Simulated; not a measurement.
# H₂O (triplet): one geometry, many settings at distance H1–H2 along a hydrogen transfer = 0.778 Å

What do other methods and options give for H₂O (triplet) at this geometry, and how long do they take?

The runs use an electronic-structure code, Gaussian basis; the settings change from run to run.

7 further runs of the same task are left out: 1 for a mislabelled method, 6 that didn't finish.

### Step 1. The system

The geometry derives from fragments relaxed apart (PBE0/def2-TZVP) and kept rigid, so it is no stationary point. A hydrogen atom is moved between rigid fragments.

3 atoms, charge 0, spin multiplicity 3.

Atoms are counted from 1 here; the program's logs count them from 0.

Bond lengths: H1–H2 0.778 Å, H2–O3 1.188 Å. Angles: H1–H2–O3 180.0°.

### Step 2. HF/def2-mTZVP

in.yaml

```yaml
crystal:
  periodic: [false, false, false]
  atoms:
    - {symbol: H, position_ang: [0.000000, 0.000000, -0.914667]}
    - {symbol: H, position_ang: [0.000000, 0.000000, -0.136667]}
    - {symbol: O, position_ang: [0.000000, 0.000000, 1.051333]}
basis:
  gaussian: {orbitals: def2-mTZVP}
magnetization: {spin_polarized: true, initial_magnetization: 2}
hamiltonian: {xc: hf}
accuracy: high
output: {orbitals: {seedname: orbitals}}
```

Command:

```bash
$ dft run in.yaml --threads 1 --pin off --events-out ev --progress --plain --max-ram 2393MiB
```

What it wrote:

```text
Functional definition: HF
  name "HF"
  cite "Fock, Z. Phys. 61, 126 (1930) doi:10.1007/BF01340294"
  parent pbe
  exchange = exact_x
  correlation = 0
484 factors; integrals over basis functions are off by at most 3.9e-9 eV
mean field evaluation 1: about -2064.2832 eV, gradient 9.1e0 eV
mean field evaluation 2: about -2064.2837 eV, gradient 9.1e0 eV
mean field evaluation 4: about -2064.9738 eV, gradient 1.4e0 eV
mean field evaluation 8: about -2064.9951 eV, gradient 1.5e-3 eV
mean field evaluation 16: about -2063.2683 eV, gradient 9.3e0 eV
mean field -2064.99508313 eV, -75.8871696010 hartree, gradient 2.1e-8 eV, S^2 2.038805; 0 other end points of the search recorded, 0 dependent functions left out
reference -2064.99508313 eV, -75.8871696010 hartree; 6, 4 occupied and 24, 26 virtual orbitals, 484 factors
Total energy: -2064.99508313 eV, -75.8871696010 hartree
```

Wall time 0.3 s (1 thread of Arm Neoverse N1, shared host).

From the report: ⟨S²⟩ of the determinant 2.039 (pure triplet: 2.00).

### Step 3. NEVPT2(4,9)/6-31++G**

in.yaml

```yaml
crystal:
  periodic: [false, false, false]
  atoms:
    - {symbol: H, position_ang: [0.000000, 0.000000, -0.914667]}
    - {symbol: H, position_ang: [0.000000, 0.000000, -0.136667]}
    - {symbol: O, position_ang: [0.000000, 0.000000, 1.051333]}
basis:
  gaussian: {orbitals: "6-31++G**", fitting: {mean_field: def2-universal-jkfit}}
magnetization: {spin_polarized: false, initial_magnetization: 2}
correlation: {method: sc_nevpt2, electrons: outside_noble_gas, active_space: {window: {electrons: 4, orbitals: 9}}}
output: {forces: true}
```

Launched as before.

What it wrote (excerpt; [...] marks lines left out):

```text
Functional definition: HF
  name "HF"
  cite "Fock, Z. Phys. 61, 126 (1930) doi:10.1007/BF01340294"
  parent pbe
[...]
113 factors; integrals over basis functions are off by at most 2.6e-1 eV
[...]
mean field -2063.95249615 eV, -75.8488552363 hartree, gradient 4.7e-7 eV, S^2 2.000000; 8 other end points of the search recorded, 0 dependent functions left out
reference -2063.95249615 eV, -75.8488552363 hartree; 6, 4 occupied and 25, 27 virtual orbitals, 113 factors
state -2065.35285539 eV, -75.9003174892 hartree
state -2065.35285539 eV, -75.9003174892 hartree; corrected -2068.51195281 eV, -76.0164121782 hartree
state -2065.35165963 eV, -75.9002735457 hartree
state -2065.35165963 eV, -75.9002735457 hartree; corrected -2068.53524499 eV, -76.0172681497 hartree
state -2065.35165963 eV, -75.9002735457 hartree; corrected -2068.53524499 eV, -76.0172681497 hartree
state -2065.23233512 eV, -75.8958884510 hartree
state -2065.23233512 eV, -75.8958884510 hartree; corrected -2068.16230714 eV, -76.0035629368 hartree
state -2065.35165963 eV, -75.9002735457 hartree; corrected -2068.53524499 eV, -76.0172681497 hartree
[...]
WARN: the results are in doubt because another end's mean lies 0.001 eV lower, and its corrected mean 0.023 eV higher
Total energy: -2068.53524499 eV, -76.0172681497 hartree
Atom 0 at     0.000000     0.000000    -0.914667 Å, force    -0.000000    -0.000000    -2.323260 eV/Å
Atom 1 at     0.000000     0.000000    -0.136667 Å, force     0.000000     0.000000     0.368982 eV/Å
Atom 2 at     0.000000     0.000000     1.051333 Å, force    -0.000000    -0.000000     1.954278 eV/Å
Dipole moment:     0.000000     0.000000    -0.205686 e Å
In doubt: another end's mean lies 0.001 eV lower, and its corrected mean 0.023 eV higher
```

Wall time 19 s (1 thread of Arm Neoverse N1, shared host).

From the report: 648 determinants; active occupations 1.96, 1.00, 1.00, 0.03, 0.01, 0.00, 0.00, 0.00, 0.00. Mind the lines of doubt at the end of the log.

### Step 4. CCSDT(Q)/def2-mTZVP

in.yaml

```yaml
crystal:
  periodic: [false, false, false]
  atoms:
    - {symbol: H, position_ang: [0.000000, 0.000000, -0.914667]}
    - {symbol: H, position_ang: [0.000000, 0.000000, -0.136667]}
    - {symbol: O, position_ang: [0.000000, 0.000000, 1.051333]}
basis:
  gaussian: {orbitals: def2-mTZVP}
magnetization: {spin_polarized: true, initial_magnetization: 2}
hamiltonian: {xc: {name: PBE}, pseudopotentials: {relativity: scalar}}
correlation: {method: ccsdt_q, electrons: valence}
output: {forces: true}
```

Same command.

What it wrote (excerpt; [...] marks lines left out):

```text
Functional definition: PBE
  name "PBE"
  cite "Perdew, Burke & Ernzerhof, Phys. Rev. Lett. 77, 3865 (1996) doi:10.1103/PhysRevLett.77.3865"
  parent pbe
[...]
432 factors; integrals over basis functions are off by at most 2.2e-7 eV
[...]
mean field -2073.87985160 eV, -76.2136788201 hartree, gradient 3.6e-6 eV, S^2 2.005793; 7 other end points of the search recorded, 0 dependent functions left out
1 core orbitals not correlated: weight in the atoms' cores, before any rotation towards them, 1.000 or more for the frozen orbitals, at most 0.000 for the correlated occupied ones
reference -2065.84202234 eV, -75.9182940428 hartree; 5, 3 occupied and 24, 26 virtual orbitals, 432 factors
second order -4.60415989 eV of doubles, -0.28814258 eV of singles
cycle   1  -5.01663646 eV  change   -1.2e-1 eV  update   4.9e-2
[...]
cycle  14  -5.30773589 eV  change   -7.7e-8 eV  update   5.2e-7
perturbative correction -0.00723712 eV, -0.0002659592 hartree
[...]
Total energy: -2071.15699535 eV, -76.1136156984 hartree
Relativity: scalar
Atom 0 at     0.000000     0.000000    -0.914667 Å, force    -0.000000    -0.000000    -2.592664 eV/Å
Atom 1 at     0.000000     0.000000    -0.136667 Å, force     0.000000     0.000000     0.738495 eV/Å
Atom 2 at     0.000000     0.000000     1.051333 Å, force    -0.000000    -0.000000     1.854169 eV/Å
Dipole moment:     0.000000     0.000000    -0.189252 e Å
```

It took 60 s on 1 thread of Arm Neoverse N1, shared host; peak memory 0.5 GiB.

From the report: ⟨S²⟩ of the determinant 2.006 (pure triplet: 2.00); correlation -5.3150 eV; T1 0.016; largest double amplitude 0.06. The orbitals are Kohn-Sham ones, so correlation energy and T1 don't compare with those on Hartree-Fock orbitals.

### Step 5. All runs side by side

 † marks a result that the program doubts.

| level | correlated | functions | energy (eV) | time |
| --- | --- | --- | --- | --- |
| HF/def2-mTZVP |  | 30 | -2064.9951 | 0.3 s |
| NEVPT2(4,9)/6-31++G** † | outside noble gas | 31 | -2068.5352 | 19 s |
| CCSDT(Q)/def2-mTZVP (on PBE orbitals, relativity set) | valence | 30 | -2071.1570 | 60 s |

### Step 6. Outcome

| quantity | value |
| --- | --- |
| runs | 3 |
| quickest | HF/def2-mTZVP, 0.3 s |
| slowest | CCSDT(Q)/def2-mTZVP (on PBE orbitals, relativity set), 60 s |

What this shows: Total energies in different bases, with other cores or another treatment of relativity can't be set against each other. CCSDT(Q)/def2-mTZVP (on PBE orbitals, relativity set) took 198 times as long as HF/def2-mTZVP; the jobs differ in more than the method.
